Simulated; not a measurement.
# O2+ (quartet): inputs that go wrong

3 inputs are run for O2+ (quartet) as typed; the log has to tell whether the result can be used and what must change.

Computed with an electronic-structure code, Gaussian basis. Level: the settings change from run to run.

14 further runs of the same task are left out: 5 that didn't finish, 9 set aside as unsound or not needed. Runs told in other sessions of the task aren't counted.

## Step 1: What is computed

The geometry is a PBE0/def2-TZVP stationary point (not a proven minimum) of the parent state, kept for this charge and spin.

2 atoms, charge 1, spin multiplicity 4.

Atoms are counted from 1 here; the program's logs count them from 0.

Bond lengths: O1–O2 1.193 Å.

Geometry (Å):

```
O     0.0000    0.0000    0.0000
O     0.0000    0.0000    1.1928
```

## Step 2: Try 1

in.yaml reads:

```yaml
crystal:
  periodic: [false, false, false]
  atoms:
    - {symbol: O, position_ang: [0.000000, 0.000000, 0.000000]}
    - {symbol: O, position_ang: [0.000000, 0.000000, 1.192820]}
basis:
  gaussian: {orbitals: "6-31++G**"}
total_charge: 1
magnetization: {spin_polarized: false, initial_magnetization: 3}
correlation: {active_space: {window: {electrons: 5, orbitals: 5}, states: [{multiplicity: 4, weights: []}]}}
```

Launch:

```sh
$ dft run in.yaml --threads 1 --pin off --events-out ev --progress --plain --max-ram 2393MiB
```

The program printed:

```text
Error: set 0 has no weights, but each of its states needs one positive weight
```

Wall time 0.03 s (1 thread of Arm Neoverse V1, shared host).

What is wrong: The run was refused. The list of states asked for (weights, spin or count) can't be met. Fix: mend what the message names.

## Step 3: Try 2

in.yaml reads:

```yaml
crystal:
  periodic: [false, false, false]
  atoms:
    - {symbol: O, position_ang: [0.000000, 0.000000, 0.000000]}
    - {symbol: O, position_ang: [0.000000, 0.000000, 1.192820]}
basis:
  gaussian: {orbitals: "6-31G*"}
total_charge: 1
magnetization: {spin_polarized: true, initial_magnetization: 3}
correlation: {method: ccsd, electrons: all}
accuracy: high
multiplicity: 3
```

The command is unchanged.

The program printed:

```text
Error: YAML parse error: error: line 12 column 1: unknown field `multiplicity`, expected one of crystal, accuracy, basis, kpoints, hamiltonian, magnetization, projection, total_charge, correlation, batch, efield, external_charges, scf, relax, neb, saddle, md, ramp, phonons, dielectric, real_time, elastic, magnetic_configurations, gw, evaluate, workflow, output, checkpoint, execution
  --> <input>:12:1
   |
10 | correlation: {method: ccsd, electrons: all}
11 | accuracy: high
12 | multiplicity: 3
   | ^ unknown field `multiplicity`, expected one of crystal, accuracy, basis, kpoints, hamiltonian, magnetization, projection, total_charge, correlation, batch, efield, external_charges, scf, relax, neb, saddle, md, ramp, phonons, dielectric, real_time, elastic, magnetic_configurations, gw, evaluate, workflow, output, checkpoint, execution
```

Run time: 0.03 s. Hardware: 1 thread of Arm Neoverse V1, shared host.

Diagnosis: The run was refused. The input holds a key that the program doesn't read here. Fix: remove it or spell it as the reference does.

## Step 4: Try 3

in.yaml reads:

```yaml
crystal:
  periodic: [false, false, false]
  atoms:
    - {symbol: O, position_ang: [0.000000, 0.000000, 0.000000]}
    - {symbol: O, position_ang: [0.000000, 0.000000, 1.192820]}
basis:
  gaussian: {orbitals: 6-31G}
total_charge: 1
magnetization: {spin_polarized: true, initial_magnetization: 11}
correlation: {method: ccsdt, electrons: outside_noble_gas}
output: {forces: true}
```

Launched as before.

The program printed, shortened:

```text
Functional definition: HF
  name "HF"
  cite "Fock, Z. Phys. 61, 126 (1930) doi:10.1007/BF01340294"
  parent pbe
[...]
273 factors; integrals over basis functions are off by at most 2.3e-8 eV
[...]
mean field -3929.33280874 eV, -144.4003173239 hartree, gradient 1.2e-7 eV, S^2 35.750006; 12 other end points of the search recorded, 0 dependent functions left out
determinant -3929.33280874 eV, -144.4003173239 hartree, with singles and doubles -3929.98632035 eV, -144.4243334325 hartree
determinant -3928.25236166 eV, -144.3606116257 hartree, with singles and doubles -3929.36722790 eV, -144.4015822046 hartree
determinant -3927.64223613 eV, -144.3381899264 hartree, with singles and doubles -3928.25774100 eV, -144.3608093131 hartree
determinant -3926.21805224 eV, -144.2858521336 hartree, with singles and doubles -3926.34373653 eV, -144.2904709463 hartree
2 core orbitals not correlated: weight in the atoms' cores, before any rotation towards them, 1.000 or more for the frozen orbitals, at most 0.000 for the correlated occupied ones
reference -3929.33280874 eV, -144.4003173239 hartree; 11, 0 occupied and 5, 16 virtual orbitals, 273 factors
second order -0.37226260 eV of doubles, -0.00000000 eV of singles
cycle   1  -0.50163441 eV  change   -1.3e-1 eV  update   4.8e-2
[...]
cycle  13  -0.68078396 eV  change   -2.4e-7 eV  update   1.8e-7
[...]
Total energy: -3930.01359270 eV, -144.4253356728 hartree
Atom 0 at     0.000000     0.000000     0.000000 Å, force     0.000000    -0.000000   -86.910900 eV/Å
Atom 1 at     0.000000     0.000000     1.192820 Å, force    -0.000000     0.000000    86.910900 eV/Å
Dipole moment:     0.000000    -0.000000     0.000000 e Å
```

Run time: 1.5 s. Hardware: 1 thread of Arm Neoverse V1, shared host.

What is wrong: The run converged, which proves nothing about the input. Far too many unpaired electrons are asked for. Its energy belongs to the state of multiplicity 12, not to the quartet that was meant. Cure: set initial_magnetization to that of the wanted state.

## Step 5: How the runs ended

| try | level | ended | cause | time |
| --- | --- | --- | --- | --- |
| 1 | CASSCF(5,5)/6-31++G** | refused | the list of states asked for (weights, spin or count) can't be met | 0.03 s |
| 2 | CCSD on UHF/6-31G* | refused | the input holds a key that the program doesn't read here | 0.03 s |
| 3 | CCSDT on UHF/6-31G | converged | far too many unpaired electrons are asked for | 1.5 s |

2 refused, 1 converged. The input that converges on a wrong geometry or spin is the dangerous one: no error points at it, so geometry and ⟨S²⟩ have to be checked.
